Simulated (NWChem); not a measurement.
**CH2S (methanethial) at B3LYP/def2-TZVPP**

Aim: the vertical singlet–triplet gap of CH2S (methanethial) at B3LYP/def2-TZVPP, from 2 runs. 

The results are computed with NWChem 7.3.0.

1 further run of the same task is left out (set aside as unsound or not needed). Runs told in other sessions of the task aren't counted.

**What was measured.**

From NIST CCCBDB, for the gas: dipole moment 1.65 D.

The runs below are set against these values where they give the same quantity.

## (1) The molecule

The species is CH2S (4 atoms), meant as a singlet with charge 0. SMILES: `C=S`. Geometry: relaxed at PBE0-D4/def2-TZVP.

Bond lengths: C1–S2 1.599 Å, C1–H3 1.090 Å, C1–H4 1.090 Å. Angles: S2–C1–H3 122.2°, S2–C1–H4 122.2°, H3–C1–H4 115.6°.

## (2) Energy and gradient at B3LYP/def2-TZVPP

run.py

```python
from ase import Atoms
from ase.calculators.nwchem import NWChem

mol = Atoms('CSHH', positions=[
    [-0.096100, -0.033540, -0.040190],
    [1.308390, 0.456540, 0.547110],
    [-0.972060, -0.177290, 0.593080],
    [-0.240220, -0.245710, -1.100000],
])

calc = NWChem(
    label='calc',
    theory='dft',
    memory='2200 mb',
    basis='def2-TZVPP',
    basispar='spherical bse',
    dft={'xc': 'b3lyp', 'mult': '1', 'grid': 'fine', 'convergence': 'energy 1e-08', 'iterations': '100', 'mulliken': None},
)
mol.calc = calc

forces = mol.get_forces()
e = mol.get_potential_energy()
print(f"E = {e:.6f} eV")
print("forces (eV/A):")
for s, f in zip(mol.symbols, forces):
    print(f"{s:2s} {f[0]:10.5f} {f[1]:10.5f} {f[2]:10.5f}")
print("dipole (e A):", mol.get_dipole_moment().round(4))
```

Run with:

```
export ASE_NWCHEM_COMMAND="nwchem PREFIX.nwi > PREFIX.nwo"
python run.py
```

Log:

```text
E = -11905.276192 eV
forces (eV/A):
C    -0.27845   -0.09703   -0.11616
S     0.24353    0.08495    0.10182
H     0.04793    0.00319   -0.06320
H    -0.01301    0.00884    0.07754
dipole (e A): [-0.3078 -0.1074 -0.1287]
```

The calculator wrote calc.nwi:

```
title "calc"

permanent_dir calc

scratch_dir calc

start calc

geometry units angstrom nocenter noautosym noautoz
  C  -9.6100000000000005e-02 -3.3540000000000000e-02 -4.0189999999999997e-02
  S  1.3083899999999999e+00 4.5654000000000000e-01 5.4710999999999999e-01
  H  -9.7206000000000004e-01 -1.7729000000000000e-01 5.9308000000000005e-01
  H  -2.4021999999999999e-01 -2.4571000000000001e-01 -1.1000000000000001e+00
end

memory 2200 mb

basis spherical bse noprint
   * library def2-TZVPP
end

dft
  xc b3lyp
  mult 1
  grid fine
  convergence energy 1e-08
  iterations 100
  mulliken
end

task dft gradient
```

calc.nwo:

```text
Northwest Computational Chemistry Package (NWChem) 7.3.0
             --------------------------------------------------------

           Job information
           ---------------

    nwchem branch   = 7.3.0
    use scalapack   = T
    input           = calc.nwi
    prefix          = calc.
    data base       = calc/calc.db
    status          = startup
    nproc           =        1

           Memory information
           ------------------

    heap     =     72089598 doubles =      550.0 Mbytes
    stack    =     72089595 doubles =      550.0 Mbytes
    global   =    144179200 doubles =     1100.0 Mbytes (distinct from heap & stack)
    total    =    288358393 doubles =     2200.0 Mbytes
    verify   = yes
    hardfail = no

           Directory information
           ---------------------

  0 permanent = calc
  0 scratch   = calc

[... 86 lines left out ...]
  convergence criterion.
[... 17 lines left out ...]
          Convergence on gradient requested:  5.00D-04
[... 26 lines left out ...]
          Convergence aids based upon iterative change in
[... 28 lines left out ...]
 1-e energy   =    -689.875158
[... 40 lines left out ...]
         Total DFT energy =     -437.510833928940
[... 2 lines left out ...]
    Exchange-Corr. energy =      -31.840183138581
[... 782 lines left out ...]
          Convergence on energy requested:  1.00D-08
[... 24 lines left out ...]
          Spatial weights used:  Erf1
[... 4 lines left out ...]
          total energy or number of iterations.
[... 18 lines left out ...]
                            NWChem DFT Gradient Module
                            --------------------------

                                       calc

  charge          =   0.00
  wavefunction    = closed shell

                         DFT ENERGY GRADIENTS

    atom               coordinates                        gradient
                 x          y          z           x          y          z
   1 C      -0.181603  -0.063381  -0.075948    0.005415   0.001887   0.002259
   2 S       2.472499   0.862736   1.033888   -0.004736  -0.001652  -0.001980
   3 H      -1.836927  -0.335030   1.120759   -0.000932  -0.000062   0.001229
   4 H      -0.453950  -0.464325  -2.078699    0.000253  -0.000172  -0.001508

                 ----------------------------------------
                 |  Time  |  1-e(secs)   |  2-e(secs)   |
                 ----------------------------------------
                 |  CPU   |       0.00   |       4.85   |
                 ----------------------------------------
                 |  WALL  |       0.00   |       4.85   |
                 ----------------------------------------

 Task  times  cpu:       16.6s     wall:       16.6s
 Total times  cpu:       16.7s     wall:       16.7s
```

Run time: 18 s. Hardware: 1 thread of Intel Xeon 6975P-C (Granite Rapids), shared host; peak memory 0.13 GiB.

## (3) The triplet: a single-point energy at UB3LYP/def2-TZVPP

mol.nw

```
start mol
title "CH2S"
memory 2200 mb

geometry noautosym nocenter noautoz
C       -0.096100      -0.033540      -0.040190
S        1.308390       0.456540       0.547110
H       -0.972060      -0.177290       0.593080
H       -0.240220      -0.245710      -1.100000
end

basis "ao basis" spherical bse
* library def2-TZVPP
end

dft
xc b3lyp
mult 3
grid fine
convergence energy 1e-08
maxiter 100
mulliken
end

task dft energy
```

Run with:

```
nwchem mol.nw > mol.out
```

Log:

```text
[...]
          Wavefunction type:  spin polarized.
          No. of atoms     :     4
          No. of electrons :    24
[...]
          Charge           :     0
          Spin multiplicity:     3
[...]
          AO basis - number of functions:   101
[...]
              XC Information
              --------------
                         B3LYP Method XC Potential
                     Hartree-Fock (Exact) Exchange  0.200
                        Slater Exchange Functional  0.800 local
                    Becke 1988 Exchange Functional  0.720 non-local
              Lee-Yang-Parr Correlation Functional  0.810
                  VWN I RPA Correlation Functional  0.190 local
[...]
 d= 0,ls=0.0,diis     1   -437.4173845551 -4.82D+02  2.33D-03  1.42D-01     1.6
[...]
 d= 0,ls=0.0,diis    11   -437.4463658387 -4.90D-09  2.45D-07  7.70D-10    16.7
[...]
         Total DFT energy =     -437.446365838724
      One electron energy =     -691.336461574762
           Coulomb energy =      240.726940020052
    Exchange-Corr. energy =      -31.865149426547
 Nuclear repulsion energy =       45.028305142534
[...]
      Total Density - Mulliken Population Analysis
     ---------------------------------------------
    Atom       Charge   Shell Charges
 -----------   ------   -------------------------------------------------------
    1 C    6     6.27   0.85  1.12  0.52  0.60  0.12  1.33  1.20  0.47  0.01  0.03  0.01
    2 S   16    15.97   2.01  0.47  1.48  1.15  0.75  4.18  1.66  0.95  2.14  1.01  0.00  0.05  0.09  0.01
    3 H    1     0.88   0.27  0.46  0.11  0.01  0.03  0.00
    4 H    1     0.88   0.27  0.46  0.11  0.01  0.03  0.00
[...]
      <S2> =      2.0070 (Exact =     2.0000)
[...]
```

Run time: 17 s. Hardware: 1 thread of Intel Xeon 6975P-C (Granite Rapids), shared host; peak memory 0.11 GiB.

## (4) Results

Level: B3LYP/def2-TZVPP.

| quantity | value |
| --- | --- |
| singlet: total energy | -437.51083 Eh |
| singlet: dipole moment | 1.68 D |
| singlet: HOMO energy | -6.45 eV |
| singlet: LUMO energy | -2.74 eV |
| singlet: HOMO–LUMO gap | 3.72 eV |
| singlet: largest force on an atom | 0.317 eV/Å |
| triplet: total energy | -437.44637 Eh |
| triplet: dipole moment | 0.58 D |
| triplet: HOMO energy (highest over α and β) | -4.75 eV |
| triplet: LUMO energy (lowest over α and β) | -4.55 eV |
| triplet: ⟨S²⟩ | 2.007 |
| vertical energy of the triplet above the singlet | 1.754 eV |

**Reading.** At this shape the triplet lies 1.75 eV (40 kcal/mol) above the singlet. The largest force (singlet) is 0.32 eV/Å: the shape isn't a stationary point for this species at this level. Mulliken charges (singlet) run from -0.14 on S2 to +0.13 on H3; they depend strongly on the basis. At B3LYP/def2-TZVPP: Experiment gives 1.65 D for the dipole moment (NIST CCCBDB), so the computed value is 0.03 D (2.0 %) too high.
